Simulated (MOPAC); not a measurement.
Job for MOPAC: AM1 on Si2H6 (SMILES [SiH3][SiH3]), a point of a bond scan (R = 2.110 Å).

```
AM1 1SCF PRECISE CHARGE=0 THREADS=1
H6Si2

Si    -1.16818991 1     0.09529470 1    -0.01499423 1
Si     0.93455193 1    -0.07623576 1     0.01199538 1
H     -1.74824247 1    -0.84295055 1    -1.00657633 1
H     -1.56707583 1     1.47655437 1    -0.37970226 1
H     -1.72749062 1    -0.22223836 1     1.32155194 1
H      1.33343785 1    -1.45749543 1     0.37670341 1
H      1.51460449 1     0.86200949 1     1.00357748 1
H      1.49385264 1     0.24129730 1    -1.32455079 1
```

Program output:

```
*******************************************************************************
 **                                                                           **
 **                              MOPAC v23.2.5                                **
 **                                                                           **
 *******************************************************************************
 ** MOPAC's Digital Object Identifier: https://doi.org/10.5281/zenodo.6511958 **
 **                                                                           **
 ** Please cite the open-source release paper for use of this MOPAC version:  **
 ** J. E. Moussa and J. J. P. Stewart (2026)                                  **
 ** MOPAC: An open-source semiempirical molecular orbital program             **
 ** J. Open Source Softw., 11(119), 8025, https://doi.org/10.21105/joss.08025 **
 *******************************************************************************

                              AM1 CALCULATION RESULTS

 *******************************************************************************
 *  AM1        - The AM1 Hamiltonian to be used
 *
 *
 *
 *                 CHARGE ON SYSTEM = 0
 *
 *
 *
 *  PRECISE    - TIGHTER CRITERIA TO BE USED
 *  1SCF       - DO 1 SCF AND THEN STOP
 *  THREADS=1  - MULTI-THREADING NOT USED
 *  T=         - A TIME OF 172800.0 SECONDS REQUESTED
 *  DUMP=N     - RESTART FILE WRITTEN EVERY 7200.0 SECONDS REQUESTED
 *******************************************************************************
AM1 1SCF PRECISE CHARGE=0 THREADS=1
 H6Si2

   ATOM   CHEMICAL          X               Y               Z
  NUMBER   SYMBOL      (ANGSTROMS)     (ANGSTROMS)     (ANGSTROMS)

     1      Si         -1.16818991  *   0.09529470  *  -0.01499423  *
     2      Si          0.93455193  *  -0.07623576  *   0.01199538  *
     3       H         -1.74824247  *  -0.84295055  *  -1.00657633  *
     4       H         -1.56707583  *   1.47655437  *  -0.37970226  *
     5       H         -1.72749062  *  -0.22223836  *   1.32155194  *
     6       H          1.33343785  *  -1.45749543  *   0.37670341  *
     7       H          1.51460449  *   0.86200949  *   1.00357748  *
     8       H          1.49385264  *   0.24129730  *  -1.32455079  *



          CARTESIAN COORDINATES

    NO.       ATOM           X           Y           Z

     1        Si         -1.1682      0.0953     -0.0150
     2        Si          0.9346     -0.0762      0.0120
     3         H         -1.7482     -0.8430     -1.0066
     4         H         -1.5671      1.4766     -0.3797
     5         H         -1.7275     -0.2222      1.3216
     6         H          1.3334     -1.4575      0.3767
     7         H          1.5146      0.8620      1.0036
     8         H          1.4939      0.2413     -1.3246

  H: (AM1): M.J.S. DEWAR ET AL, J. AM. CHEM. SOC. 107 3902-3909 (1985)
 Si: (AM1): M.J.S.DEWAR, C. JIE, ORGANOMETALLICS, 6, 1486-1490 (1987).

           Empirical Formula: H6 Si2  =     8 atoms



      MOLECULAR POINT GROUP   :   D3d


      RHF CALCULATION, NO. OF DOUBLY OCCUPIED LEVELS = 7


 -------------------------------------------------------------------------------
 AM1 1SCF PRECISE CHARGE=0 THREADS=1
 H6Si2



     1SCF WAS SPECIFIED, SO BFGS WAS NOT USED
     SCF FIELD WAS ACHIEVED


                              AM1 CALCULATION
                                                       MOPAC v23.2.5 Linux




          FINAL HEAT OF FORMATION =         25.77213 KCAL/MOL =     107.83059 KJ/MOL


          COSMO AREA              =        114.54 SQUARE ANGSTROMS
          COSMO VOLUME            =        105.73 CUBIC ANGSTROMS

          IONIZATION POTENTIAL    =         11.164231 EV
          HOMO LUMO ENERGIES (EV) =        -11.164 -0.782
          NO. OF FILLED LEVELS    =          7
          MOLECULAR WEIGHT        =         62.2184         POINT GROUP:  D3d

          MOLECULAR DIMENSIONS (Angstroms)

            Atom       Atom       Distance
            H     6    H     4     4.19449
            H     7    H     3     3.94460
            H     8    H     5     3.81551


          SCF CALCULATIONS        =          1





   ATOM   CHEMICAL          X               Y               Z
  NUMBER   SYMBOL      (ANGSTROMS)     (ANGSTROMS)     (ANGSTROMS)

     1      Si         -1.16818991  *   0.09529470  *  -0.01499423  *
     2      Si          0.93455193  *  -0.07623576  *   0.01199538  *
     3       H         -1.74824247  *  -0.84295055  *  -1.00657633  *
     4       H         -1.56707583  *   1.47655437  *  -0.37970226  *
     5       H         -1.72749062  *  -0.22223836  *   1.32155194  *
     6       H          1.33343785  *  -1.45749543  *   0.37670341  *
     7       H          1.51460449  *   0.86200949  *   1.00357748  *
     8       H          1.49385264  *   0.24129730  *  -1.32455079  *

                             CARTESIAN COORDINATES

   1   Si       -1.168189910     0.095294700    -0.014994230
   2   Si        0.934551930    -0.076235760     0.011995380
   3    H       -1.748242470    -0.842950550    -1.006576330
   4    H       -1.567075830     1.476554370    -0.379702260
   5    H       -1.727490620    -0.222238360     1.321551940
   6    H        1.333437850    -1.457495430     0.376703410
   7    H        1.514604490     0.862009490     1.003577480
   8    H        1.493852640     0.241297300    -1.324550790


           Empirical Formula: H6 Si2  =     8 atoms



      MOLECULAR POINT GROUP   :   D3d


                  EIGENVALUES
 -16.53573 -15.30721 -13.28409 -13.28409 -11.70579 -11.70579 -11.16423  -0.78243
   1.13399   1.13399   1.44785   1.44785   1.94817   2.11150


              NET ATOMIC CHARGES AND DIPOLE CONTRIBUTIONS

  ATOM NO.   TYPE          CHARGE      No. of ELECS.   s-Pop       p-Pop
    1         Si           0.298107        3.7019     0.88319     2.81871
    2         Si           0.298107        3.7019     0.88319     2.81871
    3          H          -0.099369        1.0994     1.09937
    4          H          -0.099369        1.0994     1.09937
    5          H          -0.099369        1.0994     1.09937
    6          H          -0.099369        1.0994     1.09937
    7          H          -0.099369        1.0994     1.09937
    8          H          -0.099369        1.0994     1.09937
 DIPOLE           X         Y         Z       TOTAL
 POINT-CHG.     0.000     0.000     0.000     0.000
 HYBRID        -0.000    -0.000    -0.000     0.000
 SUM            0.000     0.000     0.000     0.000


          ATOMIC ORBITAL ELECTRON POPULATIONS

     Atom    s        px        py        pz
    1 Si   0.88319   0.99107   0.91407   0.91357
    2 Si   0.88319   0.99107   0.91407   0.91357
    3  H   1.09937
    4  H   1.09937
    5  H   1.09937
    6  H   1.09937
    7  H   1.09937
    8  H   1.09937

 **********************
 *                    *
 * JOB ENDED NORMALLY *
 *                    *
 **********************




 == MOPAC DONE ==
```

The run finished.

Cost: roughly 0.020 core-seconds.
